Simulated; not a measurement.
# B2H (quartet): one geometry, many settings at scale of all distances = 2.418

What do other methods and options give for B2H (quartet) at this geometry, and how long do they take?

The runs use an electronic-structure code, Gaussian basis; the settings change from run to run.

14 further runs of the same task are left out: 14 that didn't finish.

## Step 1: The system

The geometry derives from a PBE0/def2-TZVP stationary point (not a proven minimum). All distances are scaled together.

3 atoms, charge 0, spin multiplicity 4.

Atoms are counted from 1 here; the program's logs count them from 0.

No contacts short enough for the rule that draws bonds.

## Step 2: HF/6-31++G**

Input file in.yaml:

```yaml
crystal:
  periodic: [false, false, false]
  atoms:
    - {symbol: B, position_ang: [0.000000, 0.000000, 0.275797]}
    - {symbol: B, position_ang: [0.000000, 0.000000, -3.400595]}
    - {symbol: H, position_ang: [0.000000, 0.000000, 3.124798]}
basis:
  gaussian: {orbitals: "6-31++G**"}
magnetization: {spin_polarized: true, initial_magnetization: 3}
hamiltonian: {xc: hf}
output: {forces: true, orbitals: {seedname: orbitals}}
```

Command:

```bash
$ dft run in.yaml --threads 1 --pin off --events-out ev --progress --plain --max-ram 2393MiB
```

Output:

```text
Functional definition: HF
  name "HF"
  cite "Fock, Z. Phys. 61, 126 (1930) doi:10.1007/BF01340294"
  parent pbe
  exchange = exact_x
  correlation = 0
381 factors; integrals over basis functions are off by at most 7.3e-4 eV
mean field evaluation 1: about -1345.7520 eV, gradient 5.5e0 eV
mean field evaluation 2: about -1345.7542 eV, gradient 5.5e0 eV
mean field evaluation 4: about -1346.8167 eV, gradient 3.1e0 eV
mean field evaluation 8: about -1347.1759 eV, gradient 3.4e0 eV
mean field evaluation 16: about -1348.3716 eV, gradient 2.4e-5 eV
mean field evaluation 32: about -1348.3395 eV, gradient 1.3e-1 eV
mean field evaluation 64: about -1348.3233 eV, gradient 5.6e-2 eV
mean field evaluation 96: about -1348.3169 eV, gradient 4.2e-2 eV
mean field evaluation 128: about -1348.3399 eV, gradient 2.5e-2 eV
mean field evaluation 160: about -1346.2841 eV, gradient 6.8e-1 eV
mean field evaluation 192: about -1348.3405 eV, gradient 4.4e-2 eV
mean field evaluation 224: about -1346.2973 eV, gradient 9.8e-3 eV
mean field -1348.37157534 eV, -49.5517414347 hartree, gradient 7.3e-6 eV, S^2 3.761272; 8 other end points of the search recorded, 0 dependent functions left out
the calculation of the forces begins
reference -1348.37157534 eV, -49.5517414347 hartree; 7, 4 occupied and 37, 40 virtual orbitals, 381 factors
Total energy: -1348.37157534 eV, -49.5517414347 hartree
Atom 0 at     0.000000     0.000000     0.275797 Å, force    -0.000000     0.000000    -0.043353 eV/Å
Atom 1 at     0.000000     0.000000    -3.400595 Å, force     0.000000    -0.000000     0.013854 eV/Å
Atom 2 at     0.000000     0.000000     3.124798 Å, force    -0.000000    -0.000000     0.029499 eV/Å
Dipole moment:    -0.000000    -0.000000    -0.062263 e Å
```

Wall time 0.84 s (1 thread of Arm Neoverse V2, shared host).

From the report: ⟨S²⟩ of the determinant 3.761 (pure quartet: 3.75).

## Step 3: MP2 on UHF/def2-SVP

Edit in.yaml of step 2 so:

```diff
@@ -7,5 +7,6 @@
 basis:
-  gaussian: {orbitals: "6-31++G**"}
+  gaussian: {orbitals: def2-SVP}
 magnetization: {spin_polarized: true, initial_magnetization: 3}
-hamiltonian: {xc: hf}
-output: {forces: true, orbitals: {seedname: orbitals}}
+correlation: {method: mp2, electrons: outside_noble_gas}
+scf: {lower_state_search: full}
+output: {forces: true}
```

Same command.

Output, shortened:

```text
Functional definition: HF
  name "HF"
  cite "Fock, Z. Phys. 61, 126 (1930) doi:10.1007/BF01340294"
  parent pbe
[...]
341 factors; integrals over basis functions are off by at most 6.0e-4 eV
[...]
mean field -1346.98803786 eV, -49.5008973701 hartree, gradient 8.5e-6 eV, S^2 3.765297; 28 other end points of the search recorded, 0 dependent functions left out
2 core orbitals not correlated: weight in the atoms' cores, before any rotation towards them, 1.000 or more for the frozen orbitals, at most 0.000 for the correlated occupied ones
reference -1346.98803786 eV, -49.5008973701 hartree; 5, 2 occupied and 26, 29 virtual orbitals, 341 factors
second order -1.98423091 eV of doubles, -0.00000000 eV of singles
[...]
Total energy: -1348.97226877 eV, -49.5738165110 hartree
Atom 0 at     0.000000     0.000000     0.275797 Å, force    -0.000000    -0.000000    -0.096922 eV/Å
Atom 1 at     0.000000     0.000000    -3.400595 Å, force    -0.000000     0.000000     0.064408 eV/Å
Atom 2 at     0.000000     0.000000     3.124798 Å, force     0.000000     0.000000     0.032514 eV/Å
Dipole moment:    -0.000000     0.000000    -0.052700 e Å
```

Wall time 0.96 s (1 thread of Arm Neoverse V2, shared host).

From the report: ⟨S²⟩ of the determinant 3.765 (pure quartet: 3.75).

## Step 4: MP2 on UHF/def2-mTZVP

Edit in.yaml of step 3 so:

```diff
@@ -7,6 +7,4 @@
 basis:
-  gaussian: {orbitals: def2-SVP}
+  gaussian: {orbitals: def2-mTZVP}
 magnetization: {spin_polarized: true, initial_magnetization: 3}
 correlation: {method: mp2, electrons: outside_noble_gas}
-scf: {lower_state_search: full}
-output: {forces: true}
```

The command is unchanged.

Output, shortened:

```text
Functional definition: HF
  name "HF"
  cite "Fock, Z. Phys. 61, 126 (1930) doi:10.1007/BF01340294"
  parent pbe
[...]
383 factors; integrals over basis functions are off by at most 6.9e-4 eV
[...]
mean field -1348.63311074 eV, -49.5613526834 hartree, gradient 1.9e-6 eV, S^2 3.759941; 22 other end points of the search recorded, 0 dependent functions left out
2 core orbitals not correlated: weight in the atoms' cores, before any rotation towards them, 1.000 or more for the frozen orbitals, at most 0.000 for the correlated occupied ones
reference -1348.63311074 eV, -49.5613526834 hartree; 5, 2 occupied and 34, 37 virtual orbitals, 383 factors
second order -1.99708050 eV of doubles, -0.00000000 eV of singles
Total energy: -1350.63019124 eV, -49.6347440381 hartree
```

Run time: 0.9 s. Hardware: 1 thread of Arm Neoverse V2, shared host.

From the report: ⟨S²⟩ of the determinant 3.760 (pure quartet: 3.75).

## Step 5: BCCD(T) on UHF/6-31G

Edit in.yaml of step 4 so:

```diff
@@ -7,4 +7,5 @@
 basis:
-  gaussian: {orbitals: def2-mTZVP}
+  gaussian: {orbitals: 6-31G}
 magnetization: {spin_polarized: true, initial_magnetization: 3}
-correlation: {method: mp2, electrons: outside_noble_gas}
+correlation: {method: bccd_t, electrons: all}
+scf: {lower_state_search: off}
```

Launched as before.

Output, shortened:

```text
Functional definition: HF
  name "HF"
  cite "Fock, Z. Phys. 61, 126 (1930) doi:10.1007/BF01340294"
  parent pbe
[...]
284 factors; integrals over basis functions are off by at most 2.5e-4 eV
[...]
mean field -1348.01892850 eV, -49.5387819024 hartree, gradient 4.0e-6 eV, S^2 3.752668; 0 other end points of the search recorded, 0 dependent functions left out
reference -1348.01892850 eV, -49.5387819024 hartree; 7, 4 occupied and 13, 16 virtual orbitals, 284 factors
second order -1.33422495 eV of doubles, -0.00000000 eV of singles
cycle   1  -1.87677426 eV  change   -5.4e-1 eV  update   8.6e-2
[...]
cycle  18  -2.35990904 eV  change   -1.4e-7 eV  update   5.8e-6
perturbative correction -0.02371097 eV, -0.0008713622 hartree
Total energy: -1350.40254851 eV, -49.6263783221 hartree
Checks for a lower state left out: stability, starts, cluster_reference, orbital_swaps, neighbouring_geometries, increment
```

Run time: 0.36 s. Hardware: 1 thread of Arm Neoverse V2, shared host.

From the report: ⟨S²⟩ of the determinant 3.753 (pure quartet: 3.75); correlation -2.3836 eV; largest double amplitude 0.10.

## Step 6: NEVPT4(SD)(5,7)/6-31G

Edit in.yaml of step 5 so:

```diff
@@ -8,4 +8,4 @@
   gaussian: {orbitals: 6-31G}
-magnetization: {spin_polarized: true, initial_magnetization: 3}
-correlation: {method: bccd_t, electrons: all}
+magnetization: {spin_polarized: false, initial_magnetization: 3}
+correlation: {method: fic_nevpt4_sd, electrons: outside_noble_gas, active_space: {window: {electrons: 5, orbitals: 7}}}
 scf: {lower_state_search: off}
```

Launched as before.

Output, shortened:

```text
Functional definition: HF
  name "HF"
  cite "Fock, Z. Phys. 61, 126 (1930) doi:10.1007/BF01340294"
  parent pbe
[...]
284 factors; integrals over basis functions are off by at most 2.5e-4 eV
[...]
mean field -1348.00671339 eV, -49.5383330054 hartree, gradient 5.1e-6 eV, S^2 3.750000; 0 other end points of the search recorded, 0 dependent functions left out
reference -1348.00671339 eV, -49.5383330054 hartree; 7, 4 occupied and 13, 16 virtual orbitals, 284 factors
state -1349.01981004 eV, -49.5755636205 hartree
state -1349.01981004 eV, -49.5755636205 hartree; corrected -1350.23185976 eV, -49.6201056260 hartree
Total energy: -1350.23185976 eV, -49.6201056260 hartree
Checks for a lower state left out: stability, starts, cluster_reference, orbital_swaps, neighbouring_geometries, increment
```

Run time: 0.75 s. Hardware: 1 thread of Arm Neoverse V2, shared host.

From the report: 245 determinants; active occupations 1.89, 1.00, 1.00, 1.00, 0.05, 0.05, 0.00.

## Step 7: MRCISD+Q(5,6)/def2-SVP

Input file in.yaml:

```yaml
crystal:
  periodic: [false, false, false]
  atoms:
    - {symbol: B, position_ang: [0.000000, 0.000000, 0.275797]}
    - {symbol: B, position_ang: [0.000000, 0.000000, -3.400595]}
    - {symbol: H, position_ang: [0.000000, 0.000000, 3.124798]}
basis:
  gaussian: {orbitals: def2-SVP, fitting: {mean_field: def2-universal-jkfit}}
magnetization: {spin_polarized: false, initial_magnetization: 3}
correlation: {method: fic_mrcisd_q, electrons: valence, active_space: {window: {electrons: 5, orbitals: 6}}}
scf: {lower_state_search: off}
```

Launched as before.

Output, shortened:

```text
Functional definition: HF
  name "HF"
  cite "Fock, Z. Phys. 61, 126 (1930) doi:10.1007/BF01340294"
  parent pbe
[...]
168 factors; integrals over basis functions are off by at most 6.3e-1 eV
[...]
mean field -1346.82026348 eV, -49.4947317752 hartree, gradient 1.8e-6 eV, S^2 3.750000; 0 other end points of the search recorded, 0 dependent functions left out
reference -1346.82026348 eV, -49.4947317752 hartree; 7, 4 occupied and 26, 29 virtual orbitals, 168 factors
state -1347.74559693 eV, -49.5287371523 hartree
contracted CI cycle   1: correlation 0.00000000 eV, 0.0000000000 hartree, residual 9.15e0 eV
contracted CI cycle   2: correlation -2.18964121 eV, -0.0804678302 hartree, residual 2.00e0 eV
contracted CI cycle   3: correlation -2.31385256 eV, -0.0850325132 hartree, residual 5.81e-1 eV
contracted CI cycle   4: correlation -2.32319462 eV, -0.0853758277 hartree, residual 1.97e-1 eV
contracted CI cycle   5: correlation -2.32417872 eV, -0.0854119924 hartree, residual 5.14e-2 eV
contracted CI cycle   6: correlation -2.32431784 eV, -0.0854171052 hartree, residual 3.12e-2 eV
contracted CI cycle   7: correlation -2.32436694 eV, -0.0854189095 hartree, residual 2.11e-2 eV
contracted CI cycle   8: correlation -2.32438136 eV, -0.0854194394 hartree, residual 1.01e-2 eV
contracted CI cycle   9: correlation -2.32438424 eV, -0.0854195452 hartree, residual 4.23e-3 eV
contracted CI cycle  10: correlation -2.32438483 eV, -0.0854195670 hartree, residual 2.24e-3 eV
contracted CI cycle  11: correlation -2.32438507 eV, -0.0854195758 hartree, residual 1.38e-3 eV
contracted CI cycle  12: correlation -2.32438514 eV, -0.0854195782 hartree, residual 6.01e-4 eV
state -1347.74559693 eV, -49.5287371523 hartree; corrected -1350.26856896 eV, -49.6214546642 hartree
Total energy: -1350.26856896 eV, -49.6214546642 hartree
Checks for a lower state left out: stability, starts, cluster_reference, orbital_swaps, neighbouring_geometries, increment
```

Run time: 0.66 s. Hardware: 1 thread of Arm Neoverse V2, shared host.

From the report: 18 determinants; active occupations 1.89, 1.00, 1.00, 1.00, 0.06, 0.06.

## Step 8: MP2 on UHF/def2-SVP

Input file in.yaml:

```yaml
crystal:
  periodic: [false, false, false]
  atoms:
    - {symbol: B, position_ang: [0.000000, 0.000000, 0.275797]}
    - {symbol: B, position_ang: [0.000000, 0.000000, -3.400595]}
    - {symbol: H, position_ang: [0.000000, 0.000000, 3.124798]}
basis:
  gaussian: {orbitals: def2-SVP}
magnetization: {spin_polarized: true, initial_magnetization: 3}
correlation: {method: mp2, electrons: outside_noble_gas}
accuracy: high
```

Launched as before.

Output, shortened:

```text
Functional definition: HF
  name "HF"
  cite "Fock, Z. Phys. 61, 126 (1930) doi:10.1007/BF01340294"
  parent pbe
[...]
622 factors; integrals over basis functions are off by at most 2.7e-9 eV
[...]
mean field -1346.98810522 eV, -49.5008998453 hartree, gradient 1.6e-8 eV, S^2 3.765297; 21 other end points of the search recorded, 0 dependent functions left out
2 core orbitals not correlated: weight in the atoms' cores, before any rotation towards them, 1.000 or more for the frozen orbitals, at most 0.000 for the correlated occupied ones
reference -1346.98810522 eV, -49.5008998453 hartree; 5, 2 occupied and 26, 29 virtual orbitals, 622 factors
second order -1.98428578 eV of doubles, -0.00000000 eV of singles
Total energy: -1348.97239099 eV, -49.5738210027 hartree
```

Run time: 0.9 s. Hardware: 1 thread of Arm Neoverse V2, shared host.

From the report: ⟨S²⟩ of the determinant 3.765 (pure quartet: 3.75).

## Step 9: CCSD(T) on ROHF/6-31G

Input file in.yaml:

```yaml
crystal:
  periodic: [false, false, false]
  atoms:
    - {symbol: B, position_ang: [0.000000, 0.000000, 0.275797]}
    - {symbol: B, position_ang: [0.000000, 0.000000, -3.400595]}
    - {symbol: H, position_ang: [0.000000, 0.000000, 3.124798]}
basis:
  gaussian: {orbitals: 6-31G}
magnetization: {spin_polarized: false, initial_magnetization: 3}
correlation: {method: ccsd_t, electrons: all}
output: {forces: true}
```

Launched as before.

Output, shortened:

```text
Functional definition: HF
  name "HF"
  cite "Fock, Z. Phys. 61, 126 (1930) doi:10.1007/BF01340294"
  parent pbe
[...]
284 factors; integrals over basis functions are off by at most 2.5e-4 eV
[...]
mean field -1348.00671339 eV, -49.5383330054 hartree, gradient 5.1e-6 eV, S^2 3.750000; 23 other end points of the search recorded, 0 dependent functions left out
[...]
determinant -1348.00671339 eV, -49.5383330054 hartree, with singles and doubles -1350.37891013 eV, -49.6255096276 hartree
determinant -1347.96554136 eV, -49.5368199612 hartree, with singles and doubles -1350.32906112 eV, -49.6236777102 hartree
determinant -1347.94658616 eV, -49.5361233702 hartree, with singles and doubles -1350.30885393 eV, -49.6229351097 hartree
determinant -1347.85159397 eV, -49.5326324718 hartree, with singles and doubles -1350.22428007 eV, -49.6198270776 hartree
[...]
determinant -1347.63671305 eV, -49.5247357437 hartree, with singles and doubles -1349.99862600 eV, -49.6115344434 hartree
determinant -1345.71513041 eV, -49.4541188840 hartree, with singles and doubles -1349.96399077 eV, -49.6102616222 hartree
[...]
reference -1348.00671339 eV, -49.5383330054 hartree; 7, 4 occupied and 13, 16 virtual orbitals, 284 factors
second order -1.33745319 eV of doubles, -0.00752925 eV of singles
cycle   1  -2.37162522 eV  change    1.4e-6 eV  update   2.3e-6
[...]
cycle   3  -2.37162278 eV  change    3.2e-8 eV  update   1.8e-8
perturbative correction -0.02388124 eV, -0.0008776195 hartree
[...]
Total energy: -1350.40221741 eV, -49.6263661545 hartree
Atom 0 at     0.000000     0.000000     0.275797 Å, force    -0.000000     0.000000    -0.119499 eV/Å
Atom 1 at     0.000000     0.000000    -3.400595 Å, force    -0.000000    -0.000000     0.101493 eV/Å
Atom 2 at     0.000000     0.000000     3.124798 Å, force     0.000000     0.000000     0.018006 eV/Å
Dipole moment:    -0.000000    -0.000000    -0.085212 e Å
```

Wall time 2.2 s (1 thread of Arm Neoverse V2, shared host).

From the report: correlation -2.3955 eV; T1 0.008; largest double amplitude 0.10.

## Step 10: NEVPT4(SD)(5,6)/6-31G

Edit in.yaml of step 9 so:

```diff
@@ -9,3 +9,3 @@
 magnetization: {spin_polarized: false, initial_magnetization: 3}
-correlation: {method: ccsd_t, electrons: all}
-output: {forces: true}
+correlation: {method: fic_nevpt4_sd, electrons: outside_noble_gas, active_space: {window: {electrons: 5, orbitals: 6}}}
+accuracy: high
```

Launched as before.

Output, shortened:

```text
Functional definition: HF
  name "HF"
  cite "Fock, Z. Phys. 61, 126 (1930) doi:10.1007/BF01340294"
  parent pbe
[...]
453 factors; integrals over basis functions are off by at most 3.1e-9 eV
[...]
mean field -1348.00681232 eV, -49.5383366409 hartree, gradient 8.5e-8 eV, S^2 3.750000; 18 other end points of the search recorded, 0 dependent functions left out
reference -1348.00681232 eV, -49.5383366409 hartree; 7, 4 occupied and 13, 16 virtual orbitals, 453 factors
state -1348.93907339 eV, -49.5725966034 hartree
state -1348.93907339 eV, -49.5725966034 hartree; corrected -1350.22118091 eV, -49.6197131858 hartree
state -1348.93325478 eV, -49.5723827734 hartree
state -1348.93325478 eV, -49.5723827734 hartree; corrected -1350.22134384 eV, -49.6197191734 hartree
state -1348.93325478 eV, -49.5723827734 hartree; corrected -1350.22134384 eV, -49.6197191734 hartree
WARN: the results are in doubt because another end's mean lies 0.006 eV lower, and its corrected mean 0.000 eV higher
Total energy: -1350.22134384 eV, -49.6197191734 hartree
In doubt: another end's mean lies 0.006 eV lower, and its corrected mean 0.000 eV higher
```

It took 2.1 s on 1 thread of Arm Neoverse V2, shared host.

From the report: 46 determinants; active occupations 1.89, 1.00, 1.00, 1.00, 0.06, 0.05. The program marks this result as in doubt; its last lines say why.

## Step 11: The runs in one table

Where basis and cores are those of an earlier FCI/6-31G run (-1350.3728 eV), and the state is the same kind, the miss against it is given. † marks a result that the program doubts.

```
                  level         correlated  functions  energy (eV)  from FCI (meV)    time
           HF/6-31++G**                            44   -1348.3716                  0.84 s
    MP2 on UHF/def2-SVP  outside noble gas         33   -1348.9723                  0.96 s
  MP2 on UHF/def2-mTZVP  outside noble gas         41   -1350.6302                   0.9 s
   BCCD(T) on UHF/6-31G                all         20   -1350.4025                  0.36 s
  NEVPT4(SD)(5,7)/6-31G  outside noble gas         20   -1350.2319           140.9  0.75 s
 MRCISD+Q(5,6)/def2-SVP            valence         33   -1350.2686                  0.66 s
    MP2 on UHF/def2-SVP  outside noble gas         33   -1348.9724                   0.9 s
  CCSD(T) on ROHF/6-31G                all         20   -1350.4022                   2.2 s
NEVPT4(SD)(5,6)/6-31G †  outside noble gas         20   -1350.2213           151.4   2.1 s
```

## Step 12: Summary of results

```
quantity                         value
    runs                             9
quickest  BCCD(T) on UHF/6-31G, 0.36 s
 slowest  CCSD(T) on ROHF/6-31G, 2.2 s
```

What this shows: Total energies in different bases, with other cores or another treatment of relativity can't be set against each other. CCSD(T) on ROHF/6-31G took 6 times as long as BCCD(T) on UHF/6-31G; the jobs differ in more than the method. Among the correlated runs with a miss given, it spans +141 to +151 meV.
